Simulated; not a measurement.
# BeBH (triplet): PBE, r2SCAN, PBE0, B3LYP over a scan of the scale of all distances, cc-pVDZ, part 2 of 3

Gaussian basis; cc-pVDZ, all electrons in the functionals. The steps go on from the part before.

### Step 16. r2SCAN, 2.012

Contents of in.yaml:

```yaml
crystal:
  periodic: [false, false, false]
  atoms:
    - {symbol: B, position_ang: [0.000000, 0.000000, 0.418106]}
    - {symbol: Be, position_ang: [0.000000, 0.000000, -3.229274]}
    - {symbol: H, position_ang: [0.000000, 0.000000, 2.811168]}
basis:
  gaussian: {orbitals: cc-pVDZ}
magnetization: {spin_polarized: true, initial_magnetization: 2}
hamiltonian: {xc: {name: r2SCAN}}
output: {forces: true}
```

On the command line:

```bash
$ dft run in.yaml --threads 1 --pin off --events-out ev --progress --plain --max-ram 2393MiB
```

What it wrote:

```text
Functional definition: r2SCAN
  name "r2SCAN"
  cite "Furness, Kaplan, Ning, Perdew & Sun, J. Phys. Chem. Lett. 11, 8208 (2020) doi:10.1021/acs.jpclett.0c02405"
  cite "Furness, Kaplan, Ning, Perdew & Sun, J. Phys. Chem. Lett. 11, 9248 (2020) doi:10.1021/acs.jpclett.0c03077"
  parent r2scan
  parameter k0 = 0.174
  parameter k1 = 0.065
  parameter a1 = 4.9479
  exchange = r2scan_x(k0 = k0, k1 = k1, a1 = a1)
  correlation = r2scan_c
350 factors; their error is unknown
mean field evaluation 1: about -1077.3927 eV, gradient 1.2e1 eV
mean field evaluation 2: about -1012.3762 eV, gradient 5.7e1 eV
mean field evaluation 4: about -1079.1867 eV, gradient 1.1e1 eV
mean field evaluation 8: about -1082.8738 eV, gradient 5.0e-1 eV
mean field evaluation 16: about -1082.8612 eV, gradient 2.5e-2 eV
mean field evaluation 32: about -1082.8616 eV, gradient 2.3e-5 eV
mean field evaluation 64: about -1082.8679 eV, gradient 1.0e-2 eV
mean field evaluation 96: about -1082.7348 eV, gradient 1.3e0 eV
mean field -1082.86158915 eV, -39.7944294114 hartree, gradient 2.1e-5 eV, S^2 2.081793; 10 other end points of the search recorded, 0 dependent functions left out
the calculation of the forces begins
reference -1082.86160409 eV, -39.7944299605 hartree; 6, 4 occupied and 27, 29 virtual orbitals, 350 factors
Total energy: -1082.86160409 eV, -39.7944299605 hartree
Atom 0 at     0.000000     0.000000     0.418106 Å, force    -0.000000     0.000000     0.541532 eV/Å
Atom 1 at     0.000000     0.000000    -3.229274 Å, force     0.000000    -0.000000     0.219049 eV/Å
Atom 2 at     0.000000     0.000000     2.811168 Å, force     0.000000    -0.000000    -0.760581 eV/Å
Dipole moment:     0.000000     0.000000    -0.179770 e Å
```

It took 7.5 s on 1 thread of Arm Neoverse V1, shared host.

From the report: ⟨S²⟩ of the determinant 2.082 (pure triplet: 2.00).

From 1.000: +505.2 kJ/mol.

### Step 17. r2SCAN, 2.397

Contents of in.yaml:

```yaml
crystal:
  periodic: [false, false, false]
  atoms:
    - {symbol: B, position_ang: [0.000000, 0.000000, 0.498111]}
    - {symbol: Be, position_ang: [0.000000, 0.000000, -3.847202]}
    - {symbol: H, position_ang: [0.000000, 0.000000, 3.349091]}
basis:
  gaussian: {orbitals: cc-pVDZ}
magnetization: {spin_polarized: true, initial_magnetization: 2}
hamiltonian: {xc: {name: r2SCAN}}
output: {forces: true}
```

The command is unchanged.

What it wrote:

```text
Functional definition: r2SCAN
  name "r2SCAN"
  cite "Furness, Kaplan, Ning, Perdew & Sun, J. Phys. Chem. Lett. 11, 8208 (2020) doi:10.1021/acs.jpclett.0c02405"
  cite "Furness, Kaplan, Ning, Perdew & Sun, J. Phys. Chem. Lett. 11, 9248 (2020) doi:10.1021/acs.jpclett.0c03077"
  parent r2scan
  parameter k0 = 0.174
  parameter k1 = 0.065
  parameter a1 = 4.9479
  exchange = r2scan_x(k0 = k0, k1 = k1, a1 = a1)
  correlation = r2scan_c
350 factors; their error is unknown
mean field evaluation 1: about -1075.1711 eV, gradient 1.2e1 eV
mean field evaluation 2: about -1009.9810 eV, gradient 4.6e1 eV
mean field evaluation 4: about -1073.5192 eV, gradient 1.4e1 eV
mean field evaluation 8: about -1082.6140 eV, gradient 4.3e-1 eV
mean field evaluation 16: about -1082.5960 eV, gradient 5.1e-5 eV
mean field evaluation 32: about -1082.5956 eV, gradient 1.4e-1 eV
mean field evaluation 64: about -1082.4089 eV, gradient 2.8e0 eV
mean field -1082.59599730 eV, -39.7846690907 hartree, gradient 2.2e-6 eV, S^2 2.013209; 9 other end points of the search recorded, 0 dependent functions left out
the calculation of the forces begins
reference -1082.59601379 eV, -39.7846696970 hartree; 6, 4 occupied and 27, 29 virtual orbitals, 350 factors
Total energy: -1082.59601379 eV, -39.7846696970 hartree
Atom 0 at     0.000000     0.000000     0.498111 Å, force     0.000000     0.000000     0.149952 eV/Å
Atom 1 at     0.000000     0.000000    -3.847202 Å, force    -0.000000    -0.000000     0.046021 eV/Å
Atom 2 at     0.000000     0.000000     3.349091 Å, force    -0.000000    -0.000000    -0.195974 eV/Å
Dipole moment:    -0.000000    -0.000000    -0.033929 e Å
```

Run time: 7.5 s. Hardware: 1 thread of Arm Neoverse V1, shared host.

From the report: ⟨S²⟩ of the determinant 2.013 (pure triplet: 2.00).

From 1.000: +530.8 kJ/mol.

### Step 18. PBE0, 0.887

Contents of in.yaml:

```yaml
crystal:
  periodic: [false, false, false]
  atoms:
    - {symbol: B, position_ang: [0.000000, 0.000000, 0.184324]}
    - {symbol: Be, position_ang: [0.000000, 0.000000, -1.423641]}
    - {symbol: H, position_ang: [0.000000, 0.000000, 1.239317]}
basis:
  gaussian: {orbitals: cc-pVDZ}
magnetization: {spin_polarized: true, initial_magnetization: 2}
hamiltonian: {xc: {name: PBE0}}
output: {orbitals: {seedname: orbitals}}
```

Launched as before.

What it wrote, shortened:

```text
Functional definition: PBE0
  name "PBE0"
  cite "Adamo & Barone, J. Chem. Phys. 110, 6158 (1999) doi:10.1063/1.478522"
  cite "Perdew, Burke & Ernzerhof, Phys. Rev. Lett. 77, 3865 (1996) doi:10.1103/PhysRevLett.77.3865"
  parent pbe
[...]
350 factors; their error is unknown
[...]
mean field -1086.39198495 eV, -39.9241690640 hartree, gradient 7.6e-6 eV, S^2 2.015040; 7 other end points of the search recorded, 0 dependent functions left out
reference -1086.39200898 eV, -39.9241699471 hartree; 6, 4 occupied and 27, 29 virtual orbitals, 350 factors
Total energy: -1086.39200898 eV, -39.9241699471 hartree
```

It took 2.6 s on 1 thread of Arm Neoverse V1, shared host.

From the report: ⟨S²⟩ of the determinant 2.015 (pure triplet: 2.00).

### Step 19. PBE0, 1.000

Contents of in.yaml:

```yaml
crystal:
  periodic: [false, false, false]
  atoms:
    - {symbol: B, position_ang: [0.000000, 0.000000, 0.207806]}
    - {symbol: Be, position_ang: [0.000000, 0.000000, -1.605007]}
    - {symbol: H, position_ang: [0.000000, 0.000000, 1.397201]}
basis:
  gaussian: {orbitals: cc-pVDZ}
magnetization: {spin_polarized: true, initial_magnetization: 2}
hamiltonian: {xc: {name: PBE0}}
output: {forces: true, orbitals: {seedname: orbitals}}
```

Launched as before.

What it wrote:

```text
Functional definition: PBE0
  name "PBE0"
  cite "Adamo & Barone, J. Chem. Phys. 110, 6158 (1999) doi:10.1063/1.478522"
  cite "Perdew, Burke & Ernzerhof, Phys. Rev. Lett. 77, 3865 (1996) doi:10.1103/PhysRevLett.77.3865"
  parent pbe
  parameter a = 0.25
  parameter kappa = 0.804
  parameter beta = 0.06672455060314922
  exchange = (1 - a)*pbe_x(kappa = kappa, mu = beta*pi^2/3) + a*exact_x
  correlation = pbe_c(beta = beta)
307 factors; integrals over basis functions are off by at most 1.1e-3 eV
mean field evaluation 1: about -1082.9317 eV, gradient 1.8e1 eV
mean field evaluation 2: about -1075.0505 eV, gradient 3.0e1 eV
mean field evaluation 4: about -1086.3891 eV, gradient 1.3e0 eV
mean field evaluation 8: about -1086.4355 eV, gradient 8.6e-2 eV
mean field evaluation 16: about -1086.4362 eV, gradient 1.1e-4 eV
mean field evaluation 32: about -1087.0945 eV, gradient 2.9e-3 eV
mean field evaluation 64: about -1086.6337 eV, gradient 3.9e0 eV
mean field -1087.09450871 eV, -39.9499863360 hartree, gradient 3.3e-7 eV, S^2 2.003420; 5 other end points of the search recorded, 0 dependent functions left out
the calculation of the forces begins
reference -1087.09453245 eV, -39.9499872084 hartree; 6, 4 occupied and 27, 29 virtual orbitals, 307 factors
Total energy: -1087.09453245 eV, -39.9499872084 hartree
Atom 0 at     0.000000     0.000000     0.207806 Å, force    -0.000000    -0.000000    -0.240181 eV/Å
Atom 1 at     0.000000     0.000000    -1.605007 Å, force     0.000000     0.000000    -0.091489 eV/Å
Atom 2 at     0.000000     0.000000     1.397201 Å, force     0.000000    -0.000000     0.331670 eV/Å
Dipole moment:    -0.000000    -0.000000     0.215057 e Å
```

It took 2.4 s on 1 thread of Arm Neoverse V1, shared host.

From the report: ⟨S²⟩ of the determinant 2.003 (pure triplet: 2.00).

### Step 20. PBE0, 1.119

Contents of in.yaml:

```yaml
crystal:
  periodic: [false, false, false]
  atoms:
    - {symbol: B, position_ang: [0.000000, 0.000000, 0.232535]}
    - {symbol: Be, position_ang: [0.000000, 0.000000, -1.796003]}
    - {symbol: H, position_ang: [0.000000, 0.000000, 1.563468]}
basis:
  gaussian: {orbitals: cc-pVDZ}
magnetization: {spin_polarized: true, initial_magnetization: 2}
hamiltonian: {xc: {name: PBE0}}
output: {orbitals: {seedname: orbitals}}
```

The command is unchanged.

What it wrote, shortened:

```text
Functional definition: PBE0
  name "PBE0"
  cite "Adamo & Barone, J. Chem. Phys. 110, 6158 (1999) doi:10.1063/1.478522"
  cite "Perdew, Burke & Ernzerhof, Phys. Rev. Lett. 77, 3865 (1996) doi:10.1103/PhysRevLett.77.3865"
  parent pbe
[...]
350 factors; their error is unknown
[...]
mean field -1086.71374664 eV, -39.9359935880 hartree, gradient 6.1e-5 eV, S^2 2.005082; 3 other end points of the search recorded, 0 dependent functions left out
reference -1086.71377077 eV, -39.9359944747 hartree; 6, 4 occupied and 27, 29 virtual orbitals, 350 factors
Total energy: -1086.71377077 eV, -39.9359944747 hartree
```

Wall time 0.99 s (1 thread of Arm Neoverse V1, shared host).

From the report: ⟨S²⟩ of the determinant 2.005 (pure triplet: 2.00).

From 1.000: +36.7 kJ/mol.

### Step 21. PBE0, 1.296

Contents of in.yaml:

```yaml
crystal:
  periodic: [false, false, false]
  atoms:
    - {symbol: B, position_ang: [0.000000, 0.000000, 0.269317]}
    - {symbol: Be, position_ang: [0.000000, 0.000000, -2.080089]}
    - {symbol: H, position_ang: [0.000000, 0.000000, 1.810772]}
basis:
  gaussian: {orbitals: cc-pVDZ}
magnetization: {spin_polarized: true, initial_magnetization: 2}
hamiltonian: {xc: {name: PBE0}}
output: {orbitals: {seedname: orbitals}}
```

The command is unchanged.

What it wrote, shortened:

```text
Functional definition: PBE0
  name "PBE0"
  cite "Adamo & Barone, J. Chem. Phys. 110, 6158 (1999) doi:10.1063/1.478522"
  cite "Perdew, Burke & Ernzerhof, Phys. Rev. Lett. 77, 3865 (1996) doi:10.1103/PhysRevLett.77.3865"
  parent pbe
[...]
350 factors; their error is unknown
[...]
mean field -1085.31011901 eV, -39.8844112238 hartree, gradient 3.0e-5 eV, S^2 2.012161; 0 other end points of the search recorded, 0 dependent functions left out
reference -1085.31014383 eV, -39.8844121360 hartree; 6, 4 occupied and 27, 29 virtual orbitals, 350 factors
Total energy: -1085.31014383 eV, -39.8844121360 hartree
```

Run time: 0.6 s. Hardware: 1 thread of Arm Neoverse V1, shared host.

From the report: ⟨S²⟩ of the determinant 2.012 (pure triplet: 2.00).

From 1.000: +172.2 kJ/mol.

### Step 22. PBE0, 1.490

Contents of in.yaml:

```yaml
crystal:
  periodic: [false, false, false]
  atoms:
    - {symbol: B, position_ang: [0.000000, 0.000000, 0.309631]}
    - {symbol: Be, position_ang: [0.000000, 0.000000, -2.391460]}
    - {symbol: H, position_ang: [0.000000, 0.000000, 2.081829]}
basis:
  gaussian: {orbitals: cc-pVDZ}
magnetization: {spin_polarized: true, initial_magnetization: 2}
hamiltonian: {xc: {name: PBE0}}
output: {orbitals: {seedname: orbitals}}
```

The command is unchanged.

What it wrote, shortened:

```text
Functional definition: PBE0
  name "PBE0"
  cite "Adamo & Barone, J. Chem. Phys. 110, 6158 (1999) doi:10.1063/1.478522"
  cite "Perdew, Burke & Ernzerhof, Phys. Rev. Lett. 77, 3865 (1996) doi:10.1103/PhysRevLett.77.3865"
  parent pbe
[...]
350 factors; their error is unknown
[...]
mean field -1083.65326896 eV, -39.8235231076 hartree, gradient 4.5e-5 eV, S^2 2.053578; 2 other end points of the search recorded, 0 dependent functions left out
reference -1083.65329490 eV, -39.8235240611 hartree; 6, 4 occupied and 27, 29 virtual orbitals, 350 factors
Total energy: -1083.65329490 eV, -39.8235240611 hartree
```

It took 0.75 s on 1 thread of Arm Neoverse V1, shared host.

From the report: ⟨S²⟩ of the determinant 2.054 (pure triplet: 2.00).

From 1.000: +332.0 kJ/mol.

### Step 23. PBE0, 1.776

Contents of in.yaml:

```yaml
crystal:
  periodic: [false, false, false]
  atoms:
    - {symbol: B, position_ang: [0.000000, 0.000000, 0.369063]}
    - {symbol: Be, position_ang: [0.000000, 0.000000, -2.850492]}
    - {symbol: H, position_ang: [0.000000, 0.000000, 2.481429]}
basis:
  gaussian: {orbitals: cc-pVDZ}
magnetization: {spin_polarized: true, initial_magnetization: 2}
hamiltonian: {xc: {name: PBE0}}
output: {forces: true, orbitals: {seedname: orbitals}}
```

Same command.

What it wrote:

```text
Functional definition: PBE0
  name "PBE0"
  cite "Adamo & Barone, J. Chem. Phys. 110, 6158 (1999) doi:10.1063/1.478522"
  cite "Perdew, Burke & Ernzerhof, Phys. Rev. Lett. 77, 3865 (1996) doi:10.1103/PhysRevLett.77.3865"
  parent pbe
  parameter a = 0.25
  parameter kappa = 0.804
  parameter beta = 0.06672455060314922
  exchange = (1 - a)*pbe_x(kappa = kappa, mu = beta*pi^2/3) + a*exact_x
  correlation = pbe_c(beta = beta)
307 factors; integrals over basis functions are off by at most 2.1e-3 eV
mean field evaluation 1: about -1079.8242 eV, gradient 9.4e0 eV
mean field evaluation 2: about -1048.9260 eV, gradient 3.3e1 eV
mean field evaluation 4: about -1082.0416 eV, gradient 2.0e0 eV
mean field evaluation 8: about -1082.2517 eV, gradient 1.0e-1 eV
mean field evaluation 16: about -1082.2522 eV, gradient 1.0e-3 eV
mean field evaluation 32: about -1080.9871 eV, gradient 4.2e0 eV
mean field -1082.25215292 eV, -39.7720330429 hartree, gradient 4.0e-5 eV, S^2 2.077903; 5 other end points of the search recorded, 0 dependent functions left out
the calculation of the forces begins
reference -1082.25218048 eV, -39.7720340558 hartree; 6, 4 occupied and 27, 29 virtual orbitals, 307 factors
Total energy: -1082.25218048 eV, -39.7720340558 hartree
Atom 0 at     0.000000     0.000000     0.369063 Å, force    -0.000000     0.000000     0.903270 eV/Å
Atom 1 at     0.000000     0.000000    -2.850492 Å, force     0.000000    -0.000000     0.472987 eV/Å
Atom 2 at     0.000000     0.000000     2.481429 Å, force     0.000000    -0.000000    -1.376258 eV/Å
Dipole moment:    -0.000000    -0.000000    -0.231529 e Å
```

It took 0.96 s on 1 thread of Arm Neoverse V1, shared host.

From the report: ⟨S²⟩ of the determinant 2.078 (pure triplet: 2.00).

From 1.000: +467.2 kJ/mol.

### Step 24. PBE0, 2.012

Contents of in.yaml:

```yaml
crystal:
  periodic: [false, false, false]
  atoms:
    - {symbol: B, position_ang: [0.000000, 0.000000, 0.418106]}
    - {symbol: Be, position_ang: [0.000000, 0.000000, -3.229274]}
    - {symbol: H, position_ang: [0.000000, 0.000000, 2.811168]}
basis:
  gaussian: {orbitals: cc-pVDZ}
magnetization: {spin_polarized: true, initial_magnetization: 2}
hamiltonian: {xc: {name: PBE0}}
output: {forces: true, orbitals: {seedname: orbitals}}
```

The command is unchanged.

What it wrote:

```text
Functional definition: PBE0
  name "PBE0"
  cite "Adamo & Barone, J. Chem. Phys. 110, 6158 (1999) doi:10.1063/1.478522"
  cite "Perdew, Burke & Ernzerhof, Phys. Rev. Lett. 77, 3865 (1996) doi:10.1103/PhysRevLett.77.3865"
  parent pbe
  parameter a = 0.25
  parameter kappa = 0.804
  parameter beta = 0.06672455060314922
  exchange = (1 - a)*pbe_x(kappa = kappa, mu = beta*pi^2/3) + a*exact_x
  correlation = pbe_c(beta = beta)
305 factors; integrals over basis functions are off by at most 2.3e-3 eV
mean field evaluation 1: about -1078.0432 eV, gradient 1.1e1 eV
mean field evaluation 2: about -1045.7384 eV, gradient 3.1e1 eV
mean field evaluation 4: about -1081.6391 eV, gradient 2.7e0 eV
mean field evaluation 8: about -1081.8997 eV, gradient 3.7e-1 eV
mean field evaluation 16: about -1081.9034 eV, gradient 4.8e-3 eV
mean field evaluation 32: about -1081.8699 eV, gradient 5.2e-1 eV
mean field -1081.90345132 eV, -39.7592184955 hartree, gradient 1.4e-5 eV, S^2 2.019798; 5 other end points of the search recorded, 0 dependent functions left out
the calculation of the forces begins
reference -1081.90348080 eV, -39.7592195787 hartree; 6, 4 occupied and 27, 29 virtual orbitals, 305 factors
Total energy: -1081.90348080 eV, -39.7592195787 hartree
Atom 0 at     0.000000     0.000000     0.418106 Å, force    -0.000000     0.000000     0.302253 eV/Å
Atom 1 at     0.000000     0.000000    -3.229274 Å, force     0.000000    -0.000000     0.147689 eV/Å
Atom 2 at     0.000000     0.000000     2.811168 Å, force     0.000000    -0.000000    -0.449942 eV/Å
Dipole moment:     0.000000     0.000000    -0.054525 e Å
```

Run time: 1.1 s. Hardware: 1 thread of Arm Neoverse V1, shared host.

From the report: ⟨S²⟩ of the determinant 2.020 (pure triplet: 2.00).

From 1.000: +500.9 kJ/mol.

### Step 25. PBE0, 2.397

Contents of in.yaml:

```yaml
crystal:
  periodic: [false, false, false]
  atoms:
    - {symbol: B, position_ang: [0.000000, 0.000000, 0.498111]}
    - {symbol: Be, position_ang: [0.000000, 0.000000, -3.847202]}
    - {symbol: H, position_ang: [0.000000, 0.000000, 3.349091]}
basis:
  gaussian: {orbitals: cc-pVDZ}
magnetization: {spin_polarized: true, initial_magnetization: 2}
hamiltonian: {xc: {name: PBE0}}
output: {forces: true, orbitals: {seedname: orbitals}}
```

The command is unchanged.

What it wrote:

```text
Functional definition: PBE0
  name "PBE0"
  cite "Adamo & Barone, J. Chem. Phys. 110, 6158 (1999) doi:10.1063/1.478522"
  cite "Perdew, Burke & Ernzerhof, Phys. Rev. Lett. 77, 3865 (1996) doi:10.1103/PhysRevLett.77.3865"
  parent pbe
  parameter a = 0.25
  parameter kappa = 0.804
  parameter beta = 0.06672455060314922
  exchange = (1 - a)*pbe_x(kappa = kappa, mu = beta*pi^2/3) + a*exact_x
  correlation = pbe_c(beta = beta)
305 factors; integrals over basis functions are off by at most 5.4e-4 eV
mean field evaluation 1: about -1075.1515 eV, gradient 1.2e1 eV
mean field evaluation 2: about -1045.0180 eV, gradient 2.8e1 eV
mean field evaluation 4: about -1081.3862 eV, gradient 3.7e0 eV
mean field evaluation 8: about -1081.7465 eV, gradient 3.2e-1 eV
mean field evaluation 16: about -1081.7485 eV, gradient 1.3e-3 eV
mean field evaluation 32: about -1081.6170 eV, gradient 2.1e0 eV
mean field -1081.74854403 eV, -39.7535257578 hartree, gradient 3.7e-6 eV, S^2 2.005061; 4 other end points of the search recorded, 0 dependent functions left out
the calculation of the forces begins
reference -1081.74857671 eV, -39.7535269587 hartree; 6, 4 occupied and 27, 29 virtual orbitals, 305 factors
Total energy: -1081.74857671 eV, -39.7535269587 hartree
Atom 0 at     0.000000     0.000000     0.498111 Å, force    -0.000000     0.000000     0.054254 eV/Å
Atom 1 at     0.000000     0.000000    -3.847202 Å, force     0.000000    -0.000000     0.037694 eV/Å
Atom 2 at     0.000000     0.000000     3.349091 Å, force     0.000000    -0.000000    -0.091949 eV/Å
Dipole moment:    -0.000000    -0.000000    -0.003061 e Å
```

Wall time 1.1 s (1 thread of Arm Neoverse V1, shared host).

From the report: ⟨S²⟩ of the determinant 2.005 (pure triplet: 2.00).

From 1.000: +515.8 kJ/mol.

Orbitals, density, ELF and potential are computed afterwards from the orbital file.

Frontier orbitals at PBE0/cc-pVDZ (alpha spin), with the share of their density that lies nearest to each atom:

| orbital | energy (eV) | lies on |
| --- | --- | --- |
| HOMO-1 | -6.58 | Be2 99 % |
| HOMO | -5.24 | B1 98 % |
| LUMO | -2.33 | B1 97 % |

ELF in a plane through or near 3 of the atoms.

Values, 10 rows by 14 columns:
```
0.00 0.01 0.10 0.18 0.03 0.00 0.00 0.00 0.00 0.00 0.00 0.00 0.00 0.00
0.00 0.25 0.89 0.95 0.65 0.00 0.01 0.05 0.02 0.00 0.02 0.01 0.00 0.00
0.00 0.81 1.00 1.00 0.97 0.01 0.05 0.25 0.15 0.01 0.48 0.36 0.00 0.00
0.04 0.99 1.00 0.99 1.00 0.01 0.27 0.63 0.51 0.03 0.99 0.99 0.10 0.00
0.13 1.00 0.62 0.10 1.00 0.02 0.51 0.16 0.62 0.05 1.00 1.00 0.44 0.00
0.15 1.00 0.46 0.49 1.00 0.02 0.55 0.50 0.53 0.06 1.00 1.00 0.53 0.00
0.08 1.00 0.95 0.42 1.00 0.02 0.41 0.52 0.63 0.04 1.00 1.00 0.27 0.00
0.01 0.96 1.00 1.00 0.99 0.01 0.14 0.46 0.32 0.01 0.90 0.85 0.02 0.00
0.00 0.64 0.99 1.00 0.92 0.01 0.03 0.16 0.09 0.00 0.26 0.15 0.00 0.00
0.00 0.04 0.48 0.66 0.21 0.00 0.00 0.01 0.00 0.00 0.00 0.00 0.00 0.00
```
The map spans 12.9 Å across and 5.2 Å up, centred on the molecule. Atoms in the plane (x, y in Å): B1 (0.5, 0.0), Be2 (-3.8, 0.0), H3 (3.3, 0.0).

On the surface of density 0.002 e/bohr³ the electrostatic potential runs from -0.72 to 1.10 V.

The spin density lies nearest to B1 52 %; H3 48 %.

### Step 26. B3LYP, 0.887

Contents of in.yaml:

```yaml
crystal:
  periodic: [false, false, false]
  atoms:
    - {symbol: B, position_ang: [0.000000, 0.000000, 0.184324]}
    - {symbol: Be, position_ang: [0.000000, 0.000000, -1.423641]}
    - {symbol: H, position_ang: [0.000000, 0.000000, 1.239317]}
basis:
  gaussian: {orbitals: cc-pVDZ}
magnetization: {spin_polarized: true, initial_magnetization: 2}
hamiltonian: {xc: {name: B3LYP}}
```

Same command.

What it wrote, shortened:

```text
Functional definition: B3LYP
  name "B3LYP"
  cite "Stephens, Devlin, Chabalowski & Frisch, J. Phys. Chem. 98, 11623 (1994) doi:10.1021/j100096a001"
  cite "Becke, Phys. Rev. A 38, 3098 (1988) doi:10.1103/PhysRevA.38.3098"
  cite "Lee, Yang & Parr, Phys. Rev. B 37, 785 (1988) doi:10.1103/PhysRevB.37.785"
  cite "Vosko, Wilk & Nusair, Can. J. Phys. 58, 1200 (1980) doi:10.1139/p80-159"
[...]
350 factors; their error is unknown
[...]
mean field -1088.49236753 eV, -40.0013567001 hartree, gradient 9.6e-6 eV, S^2 2.008117; 10 other end points of the search recorded, 0 dependent functions left out
reference -1088.49254836 eV, -40.0013633456 hartree; 6, 4 occupied and 27, 29 virtual orbitals, 350 factors
Total energy: -1088.49254836 eV, -40.0013633456 hartree
```

Run time: 2.3 s. Hardware: 1 thread of Arm Neoverse V1, shared host.

From the report: ⟨S²⟩ of the determinant 2.008 (pure triplet: 2.00).

(Continued in part 3 of 3.)
